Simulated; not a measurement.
**C2H2OS2: single points with varied inputs**

How do the results and run time of C2H2OS2 respond when the settings are drawn wide?

Computed with an electronic-structure code, Gaussian basis. Level: the settings change from run to run.

## (1) The molecule

An earlier PBE0-D4 in a triple-zeta def2 set relaxation fixed the geometry.

SMILES `S=COC=S`, 7 atoms, charge 0, spin multiplicity 1.

Atoms are counted from 1 here; the program's logs count them from 0.

Bond lengths: S1–C2 1.596 Å, C2–O3 1.353 Å, C2–H6 1.093 Å, O3–C4 1.353 Å, C4–S5 1.596 Å, C4–H7 1.093 Å. Angles: S1–C2–O3 123.0°, S1–C2–H6 124.0°, O3–C2–H6 113.0°, C2–O3–C4 118.5°, O3–C4–S5 123.0°, O3–C4–H7 113.0°, S5–C4–H7 124.0°.

As a file:

```mol
C2H2OS2
  3D, bonds by distance, orders not assigned

  7  6  0  0  0  0  0  0  0  0999 V2000
   -1.4375   -2.1672    0.6962 S   0  0
   -0.8457   -0.7457    0.2754 C   0  0
    0.4734   -0.5291    0.0678 O   0  0
    0.8751    0.7131   -0.2866 C   0  0
    2.4027    1.0883   -0.5574 S   0  0
   -1.4542    0.1498    0.1250 H   0  0
    0.0477    1.4229   -0.3660 H   0  0
  1  2  8  0
  2  3  8  0
  3  4  8  0
  4  5  8  0
  2  6  8  0
  4  7  8  0
M  END
```

## (2) CAM-B3LYP/def2-TZVPP

This run has multiplicity 3, atoms shaken by 0.15 Å, a point charge of -1.00 e beside it, D3(BJ) with three-body dispersion.

in.yaml reads:

```yaml
crystal:
  periodic: [false, false, false]
  atoms:
    - {symbol: S, position_ang: [-1.736887, -1.946276, 0.579096]}
    - {symbol: C, position_ang: [-1.105640, -0.807615, 0.062191]}
    - {symbol: O, position_ang: [0.311416, -0.583325, -0.066344]}
    - {symbol: C, position_ang: [0.689784, 0.844634, -0.440714]}
    - {symbol: S, position_ang: [2.366323, 0.922108, -0.356689]}
    - {symbol: H, position_ang: [-1.356220, 0.201073, -0.038138]}
    - {symbol: H, position_ang: [0.103551, 1.681987, -0.197501]}
basis:
  gaussian: {orbitals: def2-TZVPP, point_charges: [{charge: -1.00, position_ang: [4.897, -0.185, 0.353]}]}
magnetization: {spin_polarized: true, initial_magnetization: 2}
hamiltonian: {xc: {name: CAM-B3LYP}, dispersion: d3bjatm}
```

Command:

```console
dft run in.yaml --threads 2 --pin off --events-out ev --progress --plain --max-ram 4352MiB
```

Standard output:

```text
Functional definition: CAM-B3LYP
  name "CAM-B3LYP"
  cite "Yanai, Tew & Handy, Chem. Phys. Lett. 393, 51 (2004) doi:10.1016/j.cplett.2004.06.011"
  cite "Iikura, Tsuneda, Yanai & Hirao, J. Chem. Phys. 115, 3540 (2001) doi:10.1063/1.1383587"
  cite "Becke, Phys. Rev. A 38, 3098 (1988) doi:10.1103/PhysRevA.38.3098"
  cite "Lee, Yang & Parr, Phys. Rev. B 37, 785 (1988) doi:10.1103/PhysRevB.37.785"
  cite "Vosko, Wilk & Nusair, Can. J. Phys. 58, 1200 (1980) doi:10.1139/p80-159"
  parameter alpha = 0.19
  parameter beta = 0.46
  parameter omega = 0.33/bohr
  parameter ac = 0.81
  # Exact exchange under (alpha + beta erf(omega r))/r, Becke's under what is left of 1/r.
  exchange = (1 - alpha - beta)*b88_x + beta*b88_x_sr(omega) + alpha*exact_x + beta*exact_x_lr(omega)
  correlation = (1 - ac)*vwn5_c + ac*lyp_c
1221 factors; their error is unknown
240 factors; integrals over basis functions are off by at most 2.8e-5 eV
mean field evaluation 1: about -25806.7458 eV, gradient 4.6e1 eV
mean field evaluation 2: about -25758.6912 eV, gradient 1.0e2 eV
mean field evaluation 4: about -25817.3878 eV, gradient 1.9e1 eV
mean field evaluation 8: about -25820.0717 eV, gradient 1.6e0 eV
mean field evaluation 16: about -25820.1615 eV, gradient 2.3e-2 eV
mean field evaluation 32: about -25820.1616 eV, gradient 6.7e-5 eV
mean field -25820.16157862 eV, -948.8734364801 hartree, gradient 2.3e-5 eV, S^2 2.009611; 2 other end points of the search recorded, 0 dependent functions left out
reference -25820.16169679 eV, -948.8734408229 hartree; 28, 26 occupied and 177, 179 virtual orbitals, 1221 factors
Total energy: -25820.30061029 eV, -948.8785457999 hartree
```

Run time: 13 s. Hardware: 2 threads of AMD EPYC 7B13, shared host; peak memory 0.76 GiB.

⟨S²⟩ 2.010.

## (3) r2SCAN50/def2-TZVPD

in.yaml reads:

```yaml
crystal:
  periodic: [false, false, false]
  atoms:
    - {symbol: S, position_ang: [-1.437470, -2.167197, 0.696174]}
    - {symbol: C, position_ang: [-0.845732, -0.745673, 0.275419]}
    - {symbol: O, position_ang: [0.473363, -0.529121, 0.067830]}
    - {symbol: C, position_ang: [0.875062, 0.713063, -0.286603]}
    - {symbol: S, position_ang: [2.402733, 1.088274, -0.557449]}
    - {symbol: H, position_ang: [-1.454239, 0.149762, 0.124968]}
    - {symbol: H, position_ang: [0.047684, 1.422892, -0.366039]}
basis:
  gaussian: {orbitals: def2-TZVPD}
hamiltonian: {xc: {name: r2SCAN50}}
output: {forces: true}
```

The command is unchanged.

Standard output, shortened:

```text
Functional definition: r2SCAN50
  name "r2SCAN50"
  cite "Bursch, Neugebauer, Ehlert & Grimme, J. Chem. Phys. 156, 134105 (2022) doi:10.1063/5.0086040"
  cite "Furness, Kaplan, Ning, Perdew & Sun, J. Phys. Chem. Lett. 11, 8208 (2020) doi:10.1021/acs.jpclett.0c02405"
  cite "Furness, Kaplan, Ning, Perdew & Sun, J. Phys. Chem. Lett. 11, 9248 (2020) doi:10.1021/acs.jpclett.0c03077"
  parent r2scan
[...]
1457 factors; their error is unknown
[...]
mean field -25819.62448803 eV, -948.8536987649 hartree, gradient 5.1e-5 eV, S^2 0.000000; 0 other end points of the search recorded, 0 dependent functions left out
[...]
reference -25819.62450340 eV, -948.8536993300 hartree; 27, 27 occupied and 197, 197 virtual orbitals, 1457 factors
Total energy: -25819.62450340 eV, -948.8536993300 hartree
Atom 0 at    -1.437470    -2.167197     0.696174 Å, force     0.250721     0.598552    -0.177289 eV/Å
Atom 1 at    -0.845732    -0.745673     0.275419 Å, force     0.254034    -0.153943     0.008324 eV/Å
Atom 2 at     0.473363    -0.529121     0.067830 Å, force    -0.447462     0.500361    -0.071649 eV/Å
Atom 3 at     0.875062     0.713063    -0.286603 Å, force     0.121660    -0.266107     0.051936 eV/Å
Atom 4 at     2.402733     1.088274    -0.557449 Å, force    -0.643489    -0.159533     0.114342 eV/Å
Atom 5 at    -1.454239     0.149762     0.124968 Å, force     0.181707    -0.302527     0.053553 eV/Å
Atom 6 at     0.047684     1.422892    -0.366039 Å, force     0.282829    -0.216803     0.020784 eV/Å
Dipole moment:    -0.344284     0.384902    -0.055129 e Å
```

Wall time 9.5 s (2 threads of AMD EPYC 7B13, shared host); peak memory 0.69 GiB.

Largest force 0.675 eV/Å, dipole 2.49 D.

## (4) r2SCAN/aug-pcseg-2

Options: charge -1, multiplicity 2, atoms shaken by 0.08 Å, a point charge of -1.00 e beside it, D3(BJ) with three-body dispersion.

in.yaml reads:

```yaml
crystal:
  periodic: [false, false, false]
  atoms:
    - {symbol: S, position_ang: [-1.424295, -2.204998, 0.691767]}
    - {symbol: C, position_ang: [-0.835218, -0.907339, 0.367278]}
    - {symbol: O, position_ang: [0.539609, -0.441244, 0.011462]}
    - {symbol: C, position_ang: [0.723175, 0.612891, -0.133734]}
    - {symbol: S, position_ang: [2.496798, 1.116037, -0.492522]}
    - {symbol: H, position_ang: [-1.433716, 0.149253, 0.208239]}
    - {symbol: H, position_ang: [0.142506, 1.425233, -0.353786]}
basis:
  gaussian: {orbitals: aug-pcseg-2, point_charges: [{charge: -1.00, position_ang: [7.094, 0.932, -0.466]}]}
total_charge: -1
magnetization: {spin_polarized: true, initial_magnetization: 1}
hamiltonian: {xc: {name: r2SCAN}, dispersion: d3bjatm}
output: {forces: true}
```

The command is unchanged.

Standard output, shortened:

```text
Functional definition: r2SCAN
  name "r2SCAN"
  cite "Furness, Kaplan, Ning, Perdew & Sun, J. Phys. Chem. Lett. 11, 8208 (2020) doi:10.1021/acs.jpclett.0c02405"
  cite "Furness, Kaplan, Ning, Perdew & Sun, J. Phys. Chem. Lett. 11, 9248 (2020) doi:10.1021/acs.jpclett.0c03077"
  parent r2scan
[...]
1373 factors; their error is unknown
[...]
mean field -25817.09579843 eV, -948.7607711363 hartree, gradient 7.5e-5 eV, S^2 0.758807; 3 other end points of the search recorded, 0 dependent functions left out
[...]
reference -25817.09585503 eV, -948.7607732161 hartree; 28, 27 occupied and 256, 257 virtual orbitals, 1373 factors
Total energy: -25817.14338773 eV, -948.7625200107 hartree
Atom 0 at    -1.424295    -2.204998     0.691767 Å, force    -3.328643    -9.462545     2.147285 eV/Å
Atom 1 at    -0.835218    -0.907339     0.367278 Å, force     0.812250    11.858638    -2.505995 eV/Å
Atom 2 at     0.539609    -0.441244     0.011462 Å, force    -4.661206   -20.005389     3.668837 eV/Å
Atom 3 at     0.723175     0.612891    -0.133734 Å, force    11.064658    18.279794    -4.463292 eV/Å
Atom 4 at     2.496798     1.116037    -0.492522 Å, force    -2.769511    -0.217951     0.674988 eV/Å
Atom 5 at    -1.433716     0.149253     0.208239 Å, force     1.147379    -2.248000     0.384393 eV/Å
Atom 6 at     0.142506     1.425233    -0.353786 Å, force    -2.615201     1.768352     0.109141 eV/Å
Dipole moment:    -0.026573     0.307778    -0.050012 e Å
```

Wall time 26 s (2 threads of AMD EPYC 7B13, shared host); peak memory 0.71 GiB.

Largest force 21.829 eV/Å, ⟨S²⟩ 0.759.

## (5) wPBEh/cc-pVDZ

This run has atoms shaken by 0.08 Å.

in.yaml reads:

```yaml
crystal:
  periodic: [false, false, false]
  atoms:
    - {symbol: S, position_ang: [-1.440108, -2.035062, 0.645052]}
    - {symbol: C, position_ang: [-0.852025, -0.743705, 0.296209]}
    - {symbol: O, position_ang: [0.438135, -0.594730, 0.109211]}
    - {symbol: C, position_ang: [0.992664, 0.791272, -0.281101]}
    - {symbol: S, position_ang: [2.334038, 1.152210, -0.520204]}
    - {symbol: H, position_ang: [-1.522199, 0.326360, 0.188483]}
    - {symbol: H, position_ang: [0.227287, 1.382356, -0.327142]}
basis:
  gaussian: {orbitals: cc-pVDZ}
hamiltonian: {xc: {name: wPBEh}}
```

Same command.

Standard output, shortened:

```text
Functional definition: wPBEh
  name "wPBEh"
  cite "Heyd, Scuseria & Ernzerhof, J. Chem. Phys. 118, 8207 (2003) doi:10.1063/1.1564060"
  cite "Krukau, Vydrov, Izmaylov & Scuseria, J. Chem. Phys. 125, 224106 (2006) doi:10.1063/1.2404663"
  cite "Heyd & Scuseria, J. Chem. Phys. 120, 7274 (2004) doi:10.1063/1.1668634"
  cite "Ernzerhof & Perdew, J. Chem. Phys. 109, 3313 (1998) doi:10.1063/1.476928"
  cite "Perdew, Burke & Ernzerhof, Phys. Rev. Lett. 77, 3865 (1996) doi:10.1103/PhysRevLett.77.3865"
  parent pbe
[...]
862 factors; integrals over basis functions are off by at most 1.4e-3 eV
72 factors; integrals over basis functions are off by at most 6.5e-7 eV
[...]
mean field -25809.40849195 eV, -948.4782678338 hartree, gradient 1.1e-5 eV, S^2 0.000000; 0 other end points of the search recorded, 0 dependent functions left out
reference -25809.40852188 eV, -948.4782689338 hartree; 27, 27 occupied and 61, 61 virtual orbitals, 862 factors
Total energy: -25809.40852188 eV, -948.4782689338 hartree
```

It took 1.7 s on 2 threads of AMD EPYC 7B13, shared host.

## (6) r2SCAN0/def2-mTZVPP

Options: atoms shaken by 0.03 Å, the search for lower states set to off.

in.yaml reads:

```yaml
crystal:
  periodic: [false, false, false]
  atoms:
    - {symbol: S, position_ang: [-1.475769, -2.212066, 0.686354]}
    - {symbol: C, position_ang: [-0.864867, -0.666298, 0.307116]}
    - {symbol: O, position_ang: [0.529049, -0.548681, 0.050775]}
    - {symbol: C, position_ang: [0.931341, 0.667548, -0.319162]}
    - {symbol: S, position_ang: [2.376882, 1.135657, -0.535012]}
    - {symbol: H, position_ang: [-1.483116, 0.130517, 0.127391]}
    - {symbol: H, position_ang: [0.024781, 1.407659, -0.408112]}
basis:
  gaussian: {orbitals: def2-mTZVPP}
hamiltonian: {xc: {name: r2SCAN0}}
scf: {lower_state_search: off}
output: {forces: true}
```

Launched as before.

Standard output, shortened:

```text
Functional definition: r2SCAN0
  name "r2SCAN0"
  cite "Bursch, Neugebauer, Ehlert & Grimme, J. Chem. Phys. 156, 134105 (2022) doi:10.1063/5.0086040"
  cite "Furness, Kaplan, Ning, Perdew & Sun, J. Phys. Chem. Lett. 11, 8208 (2020) doi:10.1021/acs.jpclett.0c02405"
  cite "Furness, Kaplan, Ning, Perdew & Sun, J. Phys. Chem. Lett. 11, 9248 (2020) doi:10.1021/acs.jpclett.0c03077"
  parent r2scan
[...]
1144 factors; integrals over basis functions are off by at most 1.3e-3 eV
[...]
mean field -25819.23333660 eV, -948.8393242152 hartree, gradient 8.4e-6 eV, S^2 0.000000; 0 other end points of the search recorded, 0 dependent functions left out
[...]
reference -25819.23334402 eV, -948.8393244878 hartree; 27, 27 occupied and 99, 99 virtual orbitals, 1144 factors
Total energy: -25819.23334402 eV, -948.8393244878 hartree
Atom 0 at    -1.475769    -2.212066     0.686354 Å, force     1.214665     3.411527    -0.620757 eV/Å
Atom 1 at    -0.864867    -0.666298     0.307116 Å, force     2.235363    -6.402266     0.490293 eV/Å
Atom 2 at     0.529049    -0.548681     0.050775 Å, force    -2.696669    -0.267766     0.637722 eV/Å
Atom 3 at     0.931341     0.667548    -0.319162 Å, force    -4.782827     1.589350     0.324149 eV/Å
Atom 4 at     2.376882     1.135657    -0.535012 Å, force     3.444477     0.739387    -0.561848 eV/Å
Atom 5 at    -1.483116     0.130517     0.127391 Å, force    -1.019920     2.303356    -0.326826 eV/Å
Atom 6 at     0.024781     1.407659    -0.408112 Å, force     1.604911    -1.373587     0.057268 eV/Å
Dipole moment:    -0.332318     0.381949    -0.062725 e Å
Checks for a lower state left out: stability, starts, cluster_reference, orbital_swaps, neighbouring_geometries, increment
```

Wall time 2.9 s (2 threads of AMD EPYC 7B13, shared host).

Largest force 6.799 eV/Å, dipole 2.45 D.

(Continued in part 2 of 2.)
